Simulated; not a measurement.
SnSe in space group Pnma (No. 62; Sn on 4c, Se on 4c) is relaxed with plane-wave PAW LDA. What lattice parameters of the conventional cell result?

a = 11.333 Å, b = 4.117 Å, c = 4.313 Å.

Give the free coordinates with the occupied sites.

In one choice of origin and axes:

```csv
atom,site,symmetry,x,y,z
Sn,4c,.m.,0.1177,0.7500,0.0942
Se,4c,.m.,0.1423,0.2500,0.5242
```

Is it a metal or does it have a gap at this level?

A gap of 0.33 eV, indirect.

Measured, for comparison: gap (eV) 0.91 [compiled measured gap; temperature not stated; as given in Manish Kothakonda, Aaron D. Kaplan, Eric B. Isaacs et al., ACS Materials Au (2022), arXiv:2208.02841] against 0.33 (no spin–orbit coupling). The calculation is for a static lattice.

The LDA relaxation kept the symmetry of its start; of distortions, only those at the zone centre were tested. A crystal of weakly bound layers computed without a dispersion correction: the cell and the soft elastic constants depend strongly on that. Scalar-relativistic: spin–orbit coupling is off unless named, which matters more the heavier the elements.

Potentials: the earlier of the program's two PAW sets. The files were generated under PBE; for other functionals the program regenerates the frozen cores, and for LDA and PBEsol the local potential too.
